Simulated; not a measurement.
**Equilibrium lattice constant a of some elemental solids other than molecular ones**

Method: PBE-D4 (PAW). References are measured values corrected to a static lattice or taken at low temperature (these still hold zero-point motion). The table is a random draw of 14 from 29 solids with such references.

Values in Å.

```tsv
solid	reference	PBE-D4	error (%)
antiferromagnetic bcc Cr	2.877	2.835	-1.46
diamond-structure Si	5.421	5.420	-0.02
fcc Ag	4.062	4.082	+0.49
grey tin (α-Sn)	6.477	6.565	+1.36
fcc Ir	3.831	3.839	+0.21
bcc Ba	4.995	4.958	-0.74
bcc Nb	3.294	3.293	-0.03
fcc Au	4.062	4.107	+1.11
bcc Rb	5.576	5.585	+0.16
diamond-structure Ge	5.644	5.696	+0.92
fcc Rh	3.794	3.790	-0.11
fcc Ni	3.508	3.484	-0.68
diamond	3.553 (3.543–3.555)	3.557	+0.11
fcc Pt	3.913	3.935	+0.56
```

Over these 14 solids the mean error is +0.13 %, the mean absolute error 0.57 % (median 0.53 %), and the worst case antiferromagnetic bcc Cr at -1.46 %; the value is above the reference in 8 of 14 cases. Over all 29 the mean error is -0.11 % and the mean absolute error 0.64 % (median 0.62 %).

All these references are brought to a static lattice.

Spin–orbit coupling is left out, also for the solids with elements from indium on (grey tin (α-Sn), fcc Ir, bcc Ba, fcc Au, fcc Pt); its size isn't shown.

Brackets give the range of our sources, which can hold other temperatures.

Differences are worked out from the printed values.

Caveats: a distance lies near a switch of the dispersion term, which can move the cell (bcc Ba, bcc Rb); the commensurate order stands in for chromium's spin-density wave, and the size of the moments varies much between levels (antiferromagnetic bcc Cr); the gap of the solid is closed in this run (diamond-structure Ge). The program's density-functional and Hartree–Fock values are scalar-relativistic unless marked +SOC, with PAW data made under PBE.

The program's runs of these crystals have no spin polarisation, but for antiferromagnetic bcc Cr, fcc Ni.

Density-functional runs with spin start from opposed moments for antiferromagnetic bcc Cr, parallel moments for fcc Ni.

Not in this set, of the elemental solids other than molecular ones with a reference value in our tables and a result at some level: 19 for a reference at room or unstated temperature (hcp Be, hcp Cd, hcp Co, hcp Hf, body-centred tetragonal In and 14 more); 4 for a high-temperature or high-pressure phase (β-phase Mn, bcc Ti, bcc Tl, bcc Zr). These can be a level's worst cases. At least 1 more with a reference value is held back for tests. Layered and molecular crystals are counted apart. The metals Ce to Yb are counted apart.

References as tabulated in Mejia-Rodriguez and Trickey (2018), arXiv:1807.09216; Csonka et al. (2009), arXiv:0903.4037; Levämäki et al. (2014), arXiv:1402.3671.
